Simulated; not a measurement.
GePd in space group Pnma (No. 62; Ge on 4c, Pd on 4c), plane-wave PAW r²SCAN, all energies at zero smearing, with the estimated change up to a 700 eV cutoff added, with one set of potentials and settings (totals compare only within such a set). Cell of 8 atoms (4 Ge, 4 Pd): -45157.984 eV.

```json
[
 {"element": "Ge", "reference phase": "Fd-3m, 2 atoms in the cell", "E (eV/atom)": "-4302.9041"},
 {"element": "Pd", "reference phase": "Fm-3m, 1 atoms in the cell", "E (eV/atom)": "-6985.7456"}
]
```

Formation energy per atom, worked out: (-45157.984 − 4×(-4302.9041) − 4×(-6985.7456))/8 = -0.423 eV/atom (-41 kJ per mol of atoms), at 0 K, without zero-point energy or fitted corrections.

Measured, for comparison: ΔH_f (eV/atom) -0.48 [room temperature; 298 K; as given in Amanda Wang, Ryan Kingsbury, Matthew McDermott et al., Scientific Reports (2021), doi:10.1038/s41598-021-94550-5] against -0.42. The calculation is for a static lattice.

The first step of the workflow began from a Materials Project structure, measured or hypothetical; the Crystallography Open Database files this formula in space group No. 62, but the cells were not matched. Whether it is the stable phase at ambient conditions was not checked. Symmetry was held in the r²SCAN relaxation; its stability against distortions is not shown here. No spin polarisation was allowed. The references are the lowest solids computed at this level, not always the standard phases.

Potentials: the later of the program's two PAW sets.
